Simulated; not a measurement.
# C₃H₄S: trial inputs and their diagnosis

Aim: try 3 inputs for C₃H₄S as typed, read how each ends, and find what has to change.

Program: an electronic-structure code, Gaussian basis. Level of theory: the settings change from run to run. These are calculated values, not measurements.

**1. The relaxed structure**

An earlier PBE0-D4 in a triple-zeta def2 set relaxation fixed the geometry.

SMILES `CC1=CS1`, 8 atoms, charge 0, spin multiplicity 1.

Atoms are counted from 1 here; the program's logs count them from 0.

Bond lengths: C1–C2 1.458 Å, C1–H5 1.094 Å, C1–H6 1.092 Å, C1–H7 1.094 Å, C2–C3 1.274 Å, C2–S4 1.845 Å, C3–S4 1.832 Å, C3–H8 1.075 Å. Angles: C2–C1–H5 110.0°, C2–C1–H6 110.8°, C2–C1–H7 110.0°, H5–C1–H6 109.2°, H5–C1–H7 107.4°, H6–C1–H7 109.2°, C1–C2–C3 154.7°, C1–C2–S4 136.1°, C3–C2–S4 69.2°, C2–C3–S4 70.3°, C2–C3–H8 151.9°, S4–C3–H8 137.9°, C2–S4–C3 40.5°.

**2. Try 1**

in.yaml reads:

```yaml
crystal:
  periodic: [false, false, false]
  atoms:
    - {symbol: C, position_ang: [-0.127002, 0.932285, -0.254633]}
    - {symbol: C, position_ang: [0.265692, -0.367995, -0.143425]}
    - {symbol: C, position_ang: [-0.094881, -1.557367, 0.357278]}
    - {symbol: S, position_ang: [1.414098, -1.342735, 0.078844]}
    - {symbol: H, position_ang: [0.498632, 1.752346, 0.311340]}
    - {symbol: H, position_ang: [-1.269422, 1.117614, 0.128979]}
    - {symbol: H, position_ang: [0.278528, 1.233888, -1.204464]}
    - {symbol: H, position_ang: [-0.859392, -2.245619, 0.751656]}
basis:
  gaussian: {orbitals: cc-pVTZ-DK, nuclear_model: gaussian}
hamiltonian: {xc: {name: B2PLYP}}
scf: {lower_state_search: off}
relax: {f_tol: 0.001, max_steps: 2}
output: {forces: true}
```

Run with:

```sh
dft run in.yaml --threads 2 --pin off --events-out ev --progress --plain --max-ram 4352MiB
```

The program printed:

```text
Functional definition: B2PLYP
  name "B2PLYP"
  cite "Grimme, J. Chem. Phys. 124, 034108 (2006) doi:10.1063/1.2148954"
  cite "Becke, Phys. Rev. A 38, 3098 (1988) doi:10.1103/PhysRevA.38.3098"
  cite "Lee, Yang & Parr, Phys. Rev. B 37, 785 (1988) doi:10.1103/PhysRevB.37.785"
  parameter a = 0.53
  parameter c = 0.27
  exchange = (1 - a)*b88_x + a*exact_x
  correlation = (1 - c)*lyp_c + c*(mp2_os + mp2_ss)
these checks for a lower state are left out or cut short: starts, cluster_reference, orbital_swaps, neighbouring_geometries, increment
1176 factors; integrals over basis functions are off by at most 3.1e-4 eV
mean field evaluation 1: about -14021.0339 eV, gradient 4.2e1 eV
mean field evaluation 2: about -14021.2999 eV, gradient 4.1e1 eV
mean field evaluation 4: about -14025.2861 eV, gradient 4.9e0 eV
mean field evaluation 8: about -14025.3474 eV, gradient 1.9e-1 eV
mean field evaluation 16: about -14025.3475 eV, gradient 2.2e-4 eV
mean field -14025.34754832 eV, -515.4220156789 hartree, gradient 9.2e-6 eV, S^2 0.000000; 0 other end points of the search recorded, 0 dependent functions left out; unrestricted orbitals would lower it
8 core orbitals not correlated: weight in the atoms' cores, before any rotation towards them, 1.000 or more for the frozen orbitals, at most 0.000 for the correlated occupied ones
reference -14025.34770115 eV, -515.4220212950 hartree; 11, 11 occupied and 161, 161 virtual orbitals, 1176 factors
second order -22.14669700 eV of doubles, -0.00000000 eV of singles
the calculation of the forces begins
relax step   1: F+E_penalty+E_count = -14031.32715652 eV  Δ(F+E_penalty+E_count) = +0.000e0 eV  max|allowed force component| = 1.851e1 eV/Å  Δτ_max = 0.0000 Å  (39 SCF iters, accepted)
these checks for a lower state are left out or cut short: starts, cluster_reference, orbital_swaps, neighbouring_geometries, increment
1176 factors; integrals over basis functions are off by at most 3.7e-4 eV
mean field -14027.86558475 eV, -515.5145518108 hartree, gradient 1.7e-6 eV, S^2 0.000000; 0 other end points of the search recorded, 0 dependent functions left out
8 core orbitals not correlated: weight in the atoms' cores, before any rotation towards them, 1.000 or more for the frozen orbitals, at most 0.000 for the correlated occupied ones
reference -14027.86573415 eV, -515.5145573011 hartree; 11, 11 occupied and 161, 161 virtual orbitals, 1176 factors
second order -21.99821729 eV of doubles, -0.00000000 eV of singles
the calculation of the forces begins
mean field evaluation 32: about -14027.6569 eV, gradient 8.8e-1 eV
relax step   2: F+E_penalty+E_count = -14033.80510342 eV  Δ(F+E_penalty+E_count) = -2.478e0 eV  max|allowed force component| = 9.990e0 eV/Å  Δτ_max = 0.1962 Å  (54 SCF iters, accepted)
Error: geometry relaxation did not converge after 2 steps: max|allowed force component| = 9.99e0 eV/Å (threshold 1.0e-3). Raise `relax.max_steps` over both its present limit and 2, loosen `relax.f_tol`, or start from a geometry closer to equilibrium. Where this run's directory can be resumed (`checkpoint.write`), a resume goes on for up to `relax.max_steps` more
```

Wall time 21 s (2 threads of Arm Neoverse V2, shared host); peak memory 0.61 GiB.

**Diagnosis.** The run did not converge. The relaxation is allowed too few steps for its threshold. The start was also shaken off the relaxed geometry, so there is far to go. Fix: raise relax.max_steps.

**3. Try 2**

in.yaml reads:

```yaml
crystal:
  periodic: [false, false, false]
  atoms:
    - {symbol: C, position_ang: [-0.048766, 1.022158, -0.190519]}
    - {symbol: C, position_ang: [0.197029, -0.331390, 0.017216]}
    - {symbol: C, position_ang: [-0.115470, -1.493464, 0.342265]}
    - {symbol: S, position_ang: [1.612241, -1.436205, -0.137384]}
    - {symbol: H, position_ang: [0.536328, 1.708304, 0.411267]}
    - {symbol: H, position_ang: [-1.213335, 1.328688, 0.070827]}
    - {symbol: H, position_ang: [0.065920, 1.344921, -1.283772]}
    - {symbol: H, position_ang: [-0.904861, -2.293627, 0.716455]}
basis:
  gaussian: {orbitals: aug-cc-pVTZ}
total_charge: 4
magnetization: {spin_polarized: true, initial_magnetization: 0}
hamiltonian: {xc: {name: B97}, pseudopotentials: {relativity: scalar}}
output: {forces: true}
```

Same command.

The program printed, shortened:

```text
Functional definition: B97
  name "B97"
  cite "Becke, J. Chem. Phys. 107, 8554 (1997) doi:10.1063/1.475007"
[...]
      + integral(e_c_pw_opposite_spin*poly(b97_u_opposite, cos0, cos1, cos2))
1193 factors; their error is unknown
[...]
mean field -13956.43270147 eV, -512.8894417692 hartree, gradient 1.5e-5 eV, S^2 0.702289; 10 other end points of the search recorded, 0 dependent functions left out
[...]
reference -13956.43271949 eV, -512.8894424313 hartree; 17, 17 occupied and 263, 263 virtual orbitals, 1193 factors
Total energy: -13956.43271949 eV, -512.8894424313 hartree
Relativity: scalar
Atom 0 at    -0.048766     1.022158    -0.190519 Å, force     3.581051    -1.341167    -1.109051 eV/Å
Atom 1 at     0.197029    -0.331390     0.017216 Å, force    -1.391930     7.088253    -1.224928 eV/Å
Atom 2 at    -0.115470    -1.493464     0.342265 Å, force    -0.500146    -6.692377     1.735159 eV/Å
Atom 3 at     1.612241    -1.436205    -0.137384 Å, force     1.773458    -2.402046     0.028361 eV/Å
Atom 4 at     0.536328     1.708304     0.411267 Å, force     0.500403     1.888929     2.149376 eV/Å
Atom 5 at    -1.213335     1.328688     0.070827 Å, force    -2.440752     1.561890    -0.041552 eV/Å
Atom 6 at     0.065920     1.344921    -1.283772 Å, force    -1.405766     0.757996    -1.667900 eV/Å
Atom 7 at    -0.904861    -2.293627     0.716455 Å, force    -0.116319    -0.861478     0.130535 eV/Å
Dipole moment:    -0.974833     0.806369     0.050267 e Å
```

It took 81 s on 2 threads of Arm Neoverse V2, shared host; peak memory 1.4 GiB.

What is wrong: The run converged, but a converged run isn't a right one. The charge is far from anything that the molecule holds. Its coordinates are also moved off the relaxed structure. It asks for charge +4; the species has 0. Its energy belongs to another ion. To mend it, type the charge that the molecule really has.

**4. Try 3**

in.yaml reads:

```yaml
crystal:
  periodic: [true, true, true]
  atoms:
    - {symbol: C, position_ang: [-0.122606, 1.091582, -0.201905]}
    - {symbol: C, position_ang: [0.149681, -0.323013, 0.021374]}
    - {symbol: C, position_ang: [-0.149818, -1.515177, 0.356848]}
    - {symbol: S, position_ang: [1.609194, -1.438330, -0.149385]}
    - {symbol: H, position_ang: [0.538683, 1.702781, 0.418497]}
    - {symbol: H, position_ang: [-1.161104, 1.328678, 0.037294]}
    - {symbol: H, position_ang: [0.075043, 1.350862, -1.245686]}
    - {symbol: H, position_ang: [-0.846772, -2.254383, 0.707263]}
basis:
  gaussian: {orbitals: def2-TZVP}
magnetization: {spin_polarized: true, initial_magnetization: 0}
hamiltonian: {xc: {name: PBE0-DH}}
output: {forces: true}
```

The command is unchanged.

The program printed:

```text
Error: YAML parse error: error: line 2 column 3: crystal: missing field `lattice` (a structure is typed as `lattice` and `atoms`, a molecule's as `atoms` in Å alone, or read from a run's directory, `checkpoint`)
 --> <input>:2:3
  |
1 | crystal:
2 |   periodic: [true, true, true]
  |   ^ crystal: missing field `lattice` (a structure is typed as `lattice` and `atoms`, a molecule's as `atoms` in Å alone, or read from a run's directory, `checkpoint`)
3 |   atoms:
4 |     - {symbol: C, position_ang: [-0.122606, 1.091582, -0.201905]}
  |
```

It took 0.05 s on 2 threads of Arm Neoverse V2, shared host.

**Diagnosis.** Refused before any calculation. The molecule is marked periodic without a cell. To mend it, set periodic to false, or give a lattice.

**5. Summary**

```csv
try,level,ended,cause,time
1,B2PLYP/cc-pVTZ-DK,not converged,the relaxation is allowed too few steps for its threshold,21 s
2,B97/aug-cc-pVTZ,converged,the charge is far from anything that the molecule holds,81 s
3,PBE0-DH/def2-TZVP,refused,the molecule is marked periodic without a cell,0.05 s
```

1 not converged, 1 converged, 1 refused. A refusal costs next to no computing time. The dangerous case is the input that converges on a wrong geometry, charge, spin, basis or grid: often only a look at the input shows it.
